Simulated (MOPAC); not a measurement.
Input for MOPAC: PM7 on H2O (SMILES O), a point of a bond scan (R = 2.599 Å).

```
PM7 1SCF PRECISE CHARGE=0 THREADS=1
H2O

O     -0.00055017 1     0.11688585 1     0.00000000 1
H     -2.05864207 1    -1.47079534 1     0.00000000 1
H      2.07239627 1    -1.45135102 1     0.00000000 1
```

It printed:

```
*******************************************************************************
 **                                                                           **
 **                              MOPAC v23.2.5                                **
 **                                                                           **
 *******************************************************************************
 ** MOPAC's Digital Object Identifier: https://doi.org/10.5281/zenodo.6511958 **
 **                                                                           **
 ** Please cite the open-source release paper for use of this MOPAC version:  **
 ** J. E. Moussa and J. J. P. Stewart (2026)                                  **
 ** MOPAC: An open-source semiempirical molecular orbital program             **
 ** J. Open Source Softw., 11(119), 8025, https://doi.org/10.21105/joss.08025 **
 *******************************************************************************

                              PM7 CALCULATION RESULTS

 *******************************************************************************
 *  PM7        - The PM7 Hamiltonian to be used
 *
 *
 *
 *                 CHARGE ON SYSTEM = 0
 *
 *
 *
 *  PRECISE    - TIGHTER CRITERIA TO BE USED
 *  1SCF       - DO 1 SCF AND THEN STOP
 *  THREADS=1  - MULTI-THREADING NOT USED
 *  T=         - A TIME OF 172800.0 SECONDS REQUESTED
 *  DUMP=N     - RESTART FILE WRITTEN EVERY 7200.0 SECONDS REQUESTED
 *******************************************************************************
PM7 1SCF PRECISE CHARGE=0 THREADS=1
 H2O

   ATOM   CHEMICAL          X               Y               Z
  NUMBER   SYMBOL      (ANGSTROMS)     (ANGSTROMS)     (ANGSTROMS)

     1       O         -0.00055017  *   0.11688585  *   0.00000000  *
     2       H         -2.05864207  *  -1.47079534  *   0.00000000  *
     3       H          2.07239627  *  -1.45135102  *   0.00000000  *



          CARTESIAN COORDINATES

    NO.       ATOM           X           Y           Z

     1         O         -0.0006      0.1169      0.0000
     2         H         -2.0586     -1.4708      0.0000
     3         H          2.0724     -1.4514      0.0000

 General Reference for PM7:
 "Optimization of Parameters for Semiempirical Methods VI: More Modifications to the
 NDDO Approximations and Re-optimization of Parameters", J. J. P. Stewart, J. Mol. Mod., 1:32, 19 (2013)
 https://link.springer.com/article/10.1007/s00894-012-1667-x

           Empirical Formula: H2 O  =     3 atoms



      MOLECULAR POINT GROUP   :   C2v


      RHF CALCULATION, NO. OF DOUBLY OCCUPIED LEVELS = 4


 -------------------------------------------------------------------------------
 PM7 1SCF PRECISE CHARGE=0 THREADS=1
 H2O



     1SCF WAS SPECIFIED, SO BFGS WAS NOT USED
     SCF FIELD WAS ACHIEVED


                              PM7 CALCULATION
                                                       MOPAC v23.2.5 Linux




          FINAL HEAT OF FORMATION =        305.46357 KCAL/MOL =    1278.05957 KJ/MOL


          COSMO AREA              =         68.96 SQUARE ANGSTROMS
          COSMO VOLUME            =         42.19 CUBIC ANGSTROMS

          IONIZATION POTENTIAL    =          7.904810 EV
          HOMO LUMO ENERGIES (EV) =         -7.905 -2.086
          NO. OF FILLED LEVELS    =          4
          MOLECULAR WEIGHT        =         18.0152         POINT GROUP:  C2v

          MOLECULAR DIMENSIONS (Angstroms)

            Atom       Atom       Distance
            H     3    H     2     4.13108
            H     2    O     1     1.57798
            O     1    H     2     0.00000


          SCF CALCULATIONS        =          1





   ATOM   CHEMICAL          X               Y               Z
  NUMBER   SYMBOL      (ANGSTROMS)     (ANGSTROMS)     (ANGSTROMS)

     1       O         -0.00055017  *   0.11688585  *   0.00000000  *
     2       H         -2.05864207  *  -1.47079534  *   0.00000000  *
     3       H          2.07239627  *  -1.45135102  *   0.00000000  *

                             CARTESIAN COORDINATES

   1    O       -0.000550170     0.116885850     0.000000000
   2    H       -2.058642070    -1.470795340     0.000000000
   3    H        2.072396270    -1.451351020     0.000000000


           Empirical Formula: H2 O  =     3 atoms



      MOLECULAR POINT GROUP   :   C2v


                  EIGENVALUES
 -21.70948  -8.49638  -7.98544  -7.90481  -2.08624  -1.95394


              NET ATOMIC CHARGES AND DIPOLE CONTRIBUTIONS

  ATOM NO.   TYPE          CHARGE      No. of ELECS.   s-Pop       p-Pop
    1          O          -0.611593        6.6116     1.99968     4.61191
    2          H           0.305796        0.6942     0.69420
    3          H           0.305796        0.6942     0.69420
 DIPOLE           X         Y         Z       TOTAL
 POINT-CHG.     0.022    -4.635     0.000     4.635
 HYBRID         0.000    -0.015     0.000     0.015
 SUM            0.022    -4.651     0.000     4.651


          ATOMIC ORBITAL ELECTRON POPULATIONS

     Atom    s        px        py        pz
    1  O   1.99968   1.29543   1.31648   2.00000
    2  H   0.69420
    3  H   0.69420

 **********************
 *                    *
 * JOB ENDED NORMALLY *
 *                    *
 **********************




 == MOPAC DONE ==
```

The run finished.

Cost: roughly 0.04 core-seconds.
